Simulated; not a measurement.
# CH4Si (triplet): one geometry, many settings at distance C1–H5 along a hydrogen transfer = 1.819 Å

Aim: run CH4Si (triplet) at one geometry under a spread of methods and options, and see what each costs and gives.

Computed with an electronic-structure code, Gaussian basis. Level: the settings change from run to run.

2 further runs of the same task are left out: 2 that didn't finish.

**1. What is computed**

The geometry derives from fragments relaxed apart (PBE0/def2-TZVP) and kept rigid, so it is no stationary point. A hydrogen atom is moved between rigid fragments.

6 atoms, charge 0, spin multiplicity 3.

Atoms are counted from 1 here; the program's logs count them from 0.

Bond lengths: C1–H2 1.090 Å, C1–H3 1.090 Å, C1–H4 1.090 Å, H5–Si6 1.440 Å. Angles: H2–C1–H3 109.5°, H2–C1–H4 109.5°, H3–C1–H4 109.5°.

**2. MP2 on ROHF/6-31G***

Contents of in.yaml:

```yaml
crystal:
  periodic: [false, false, false]
  atoms:
    - {symbol: C, position_ang: [-2.090870, 0.000000, 0.000000]}
    - {symbol: H, position_ang: [-2.454076, 1.027301, 0.000000]}
    - {symbol: H, position_ang: [-2.454076, -0.513650, 0.889668]}
    - {symbol: H, position_ang: [-2.454076, -0.513650, -0.889669]}
    - {symbol: H, position_ang: [-0.271870, 0.000000, 0.000000]}
    - {symbol: Si, position_ang: [1.168130, 0.000000, 0.000000]}
basis:
  gaussian: {orbitals: "6-31G*"}
magnetization: {spin_polarized: false, initial_magnetization: 2}
correlation: {method: mp2, electrons: outside_noble_gas}
output: {forces: true}
```

Command:

```sh
$ dft run in.yaml --threads 1 --pin off --events-out ev --progress --plain --max-ram 2393MiB
```

The log of the run, shortened:

```text
Functional definition: HF
  name "HF"
  cite "Fock, Z. Phys. 61, 126 (1930) doi:10.1007/BF01340294"
  parent pbe
[...]
435 factors; integrals over basis functions are off by at most 8.3e-4 eV
[...]
mean field -8950.70847837 eV, -328.9324695720 hartree, gradient 5.7e-6 eV, S^2 2.000000; 8 other end points of the search recorded, 0 dependent functions left out
[...]
6 core orbitals not correlated: weight in the atoms' cores, before any rotation towards them, 1.000 or more for the frozen orbitals, at most 0.000 for the correlated occupied ones
reference -8950.70847837 eV, -328.9324695720 hartree; 7, 5 occupied and 29, 31 virtual orbitals, 435 factors
second order -4.69374995 eV of doubles, -0.11316487 eV of singles
[...]
Total energy: -8955.51539319 eV, -329.1091204334 hartree
Atom 0 at    -2.090870     0.000000     0.000000 Å, force    -2.232572    -0.029994     0.000000 eV/Å
Atom 1 at    -2.454076     1.027301     0.000000 Å, force     0.583447     0.217657     0.000000 eV/Å
Atom 2 at    -2.454076    -0.513650     0.889668 Å, force     0.586220    -0.094974     0.188424 eV/Å
Atom 3 at    -2.454076    -0.513650    -0.889669 Å, force     0.586220    -0.094974    -0.188424 eV/Å
Atom 4 at    -0.271870     0.000000     0.000000 Å, force    -1.942095     0.000161    -0.000000 eV/Å
Atom 5 at     1.168130     0.000000     0.000000 Å, force     2.418781     0.002124    -0.000000 eV/Å
Dipole moment:    -0.227576    -0.000285    -0.000000 e Å
```

Run time: 1.4 s. Hardware: 1 thread of Arm Neoverse V2, shared host.

**3. HF/def2-mTZVP**

in.yaml, as its differences from that of step 2:

```diff
@@ -10,5 +10,5 @@
 basis:
-  gaussian: {orbitals: "6-31G*"}
-magnetization: {spin_polarized: false, initial_magnetization: 2}
-correlation: {method: mp2, electrons: outside_noble_gas}
-output: {forces: true}
+  gaussian: {orbitals: def2-mTZVP}
+magnetization: {spin_polarized: true, initial_magnetization: 2}
+hamiltonian: {xc: hf}
+output: {forces: true, orbitals: {seedname: orbitals}}
```

Same command.

The log of the run, shortened:

```text
Functional definition: HF
  name "HF"
  cite "Fock, Z. Phys. 61, 126 (1930) doi:10.1007/BF01340294"
  parent pbe
[...]
502 factors; integrals over basis functions are off by at most 1.1e-3 eV
[...]
mean field -8951.64643281 eV, -328.9669387618 hartree, gradient 5.1e-8 eV, S^2 2.033103; 5 other end points of the search recorded, 0 dependent functions left out
[...]
reference -8951.64643281 eV, -328.9669387618 hartree; 13, 11 occupied and 40, 42 virtual orbitals, 502 factors
Total energy: -8951.64643281 eV, -328.9669387618 hartree
Atom 0 at    -2.090870     0.000000     0.000000 Å, force    -3.135804    -0.057956     0.000000 eV/Å
Atom 1 at    -2.454076     1.027301     0.000000 Å, force     0.727214    -0.056517     0.000000 eV/Å
Atom 2 at    -2.454076    -0.513650     0.889668 Å, force     0.719237     0.044556    -0.053914 eV/Å
Atom 3 at    -2.454076    -0.513650    -0.889669 Å, force     0.719237     0.044556     0.053914 eV/Å
Atom 4 at    -0.271870     0.000000     0.000000 Å, force    -1.198550     0.043486     0.000000 eV/Å
Atom 5 at     1.168130     0.000000     0.000000 Å, force     2.168667    -0.018124    -0.000000 eV/Å
Dipole moment:    -0.236197    -0.001749    -0.000000 e Å
```

Run time: 3 s. Hardware: 1 thread of Arm Neoverse V2, shared host.

From the report: ⟨S²⟩ of the determinant 2.033 (pure triplet: 2.00).

**4. CCSDT(Q)/B on ROHF/STO-3G**

in.yaml, as its differences from that of step 3:

```diff
@@ -10,5 +10,4 @@
 basis:
-  gaussian: {orbitals: def2-mTZVP}
-magnetization: {spin_polarized: true, initial_magnetization: 2}
-hamiltonian: {xc: hf}
-output: {forces: true, orbitals: {seedname: orbitals}}
+  gaussian: {orbitals: STO-3G}
+magnetization: {spin_polarized: false, initial_magnetization: 2}
+correlation: {method: ccsdt_q_b, electrons: outside_noble_gas}
```

Launched as before.

The log of the run, shortened:

```text
Functional definition: HF
  name "HF"
  cite "Fock, Z. Phys. 61, 126 (1930) doi:10.1007/BF01340294"
  parent pbe
[...]
287 factors; integrals over basis functions are off by at most 2.9e-8 eV
[...]
mean field -8846.77071306 eV, -325.1128271482 hartree, gradient 1.7e-6 eV, S^2 2.000000; 6 other end points of the search recorded, 0 dependent functions left out
[...]
determinant -8846.77071306 eV, -325.1128271482 hartree, with singles and doubles -8849.45759566 eV, -325.2115682625 hartree
determinant -8843.47891728 eV, -324.9918558846 hartree, with singles and doubles -8848.06796181 eV, -325.1605001607 hartree
6 core orbitals not correlated: weight in the atoms' cores, before any rotation towards them, 1.000 or more for the frozen orbitals, at most 0.000 for the correlated occupied ones
reference -8846.77071306 eV, -325.1128271482 hartree; 7, 5 occupied and 5, 7 virtual orbitals, 287 factors
second order -1.72866963 eV of doubles, -0.04612738 eV of singles
cycle   1  -2.32368511 eV  change   -5.5e-1 eV  update   6.6e-2
[...]
cycle  13  -2.69855149 eV  change   -6.8e-7 eV  update   6.8e-7
perturbative correction -0.00118177 eV, -0.0000434293 hartree
Total energy: -8849.47044632 eV, -325.2120405157 hartree
```

Wall time 2.3 s (1 thread of Arm Neoverse V2, shared host).

From the report: correlation -2.6997 eV; T1 0.018; largest double amplitude 0.07.

**5. CCSD(T)/cc-pVDZ**

in.yaml, as its differences from that of step 4:

```diff
@@ -10,4 +10,6 @@
 basis:
-  gaussian: {orbitals: STO-3G}
+  gaussian: {orbitals: cc-pVDZ}
 magnetization: {spin_polarized: false, initial_magnetization: 2}
-correlation: {method: ccsdt_q_b, electrons: outside_noble_gas}
+hamiltonian: {xc: {name: r2SCAN}}
+correlation: {method: ccsd_t, electrons: valence}
+output: {forces: true}
```

The command is unchanged.

The log of the run, shortened:

```text
Functional definition: r2SCAN
  name "r2SCAN"
  cite "Furness, Kaplan, Ning, Perdew & Sun, J. Phys. Chem. Lett. 11, 8208 (2020) doi:10.1021/acs.jpclett.0c02405"
  cite "Furness, Kaplan, Ning, Perdew & Sun, J. Phys. Chem. Lett. 11, 9248 (2020) doi:10.1021/acs.jpclett.0c03077"
  parent r2scan
[...]
493 factors; integrals over basis functions are off by at most 1.1e-3 eV
[...]
mean field -8972.73832428 eV, -329.7420514768 hartree, gradient 7.5e-11 eV, S^2 2.000000; 10 other end points of the search recorded, 0 dependent functions left out
[...]
6 core orbitals not correlated: weight in the atoms' cores, before any rotation towards them, 1.000 or more for the frozen orbitals, at most 0.000 for the correlated occupied ones
reference -8950.93949640 eV, -328.9409593280 hartree; 7, 5 occupied and 39, 41 virtual orbitals, 493 factors
second order -5.88154006 eV of doubles, -0.32076691 eV of singles
cycle   1  -6.91256245 eV  change   -7.1e-1 eV  update   7.3e-2
[...]
cycle   6  -7.25065265 eV  change  -1.3e-10 eV  update  9.7e-10
perturbative correction -0.17115643 eV, -0.0062898827 hartree
[...]
WARN: the results are in doubt because the forces break the atoms' symmetry
Total energy: -8958.36130547 eV, -329.2137057808 hartree
Atom 0 at    -2.090870     0.000000     0.000000 Å, force    -1.392232    -0.010422     0.027291 eV/Å
Atom 1 at    -2.454076     1.027301     0.000000 Å, force     0.355710     0.744187    -0.012618 eV/Å
Atom 2 at    -2.454076    -0.513650     0.889668 Å, force     0.357641    -0.370979     0.638295 eV/Å
Atom 3 at    -2.454076    -0.513650    -0.889669 Å, force     0.355314    -0.363620    -0.650785 eV/Å
Atom 4 at    -0.271870     0.000000     0.000000 Å, force    -2.379996     0.000015    -0.000046 eV/Å
Atom 5 at     1.168130     0.000000     0.000000 Å, force     2.703562     0.000818    -0.002137 eV/Å
Dipole moment:    -0.113593    -0.000090     0.000234 e Å
In doubt: the forces break the atoms' symmetry
```

Run time: 64 s. Hardware: 1 thread of Arm Neoverse V2, shared host.

From the report: correlation -7.4218 eV; T1 0.023; largest double amplitude 0.07. The orbitals are Kohn-Sham ones, so correlation energy and T1 don't compare with those on Hartree-Fock orbitals. The program marks this result as in doubt; its last lines say why.

**6. All runs side by side**

Where basis and cores are those of an earlier UCCSDT(Q)/cc-pVDZ run (-8958.4400 eV), and the state is the same kind, the miss against it is given. † marks a result that the program doubts.

| level | correlated | functions | energy (eV) | from UCCSDT(Q) (meV) | time |
| --- | --- | --- | --- | --- | --- |
| MP2 on ROHF/6-31G* | outside noble gas | 42 | -8955.5154 |  | 1.4 s |
| HF/def2-mTZVP |  | 53 | -8951.6464 |  | 3 s |
| CCSDT(Q)/B on ROHF/STO-3G | outside noble gas | 18 | -8849.4704 |  | 2.3 s |
| CCSD(T)/cc-pVDZ (on r2SCAN orbitals) † | valence | 52 | -8958.3613 | 78.7 | 64 s |

**7. Outcome**

```
quantity                                         value
    runs                                             4
quickest                     MP2 on ROHF/6-31G*, 1.4 s
 slowest  CCSD(T)/cc-pVDZ (on r2SCAN orbitals) †, 64 s
```

In words: Total energies in different bases, with other cores or another treatment of relativity can't be set against each other. CCSD(T)/cc-pVDZ (on r2SCAN orbitals) † took 47 times as long as MP2 on ROHF/6-31G*; the jobs differ in more than the method. Cores frozen from Kohn-Sham orbitals shift the total energy.
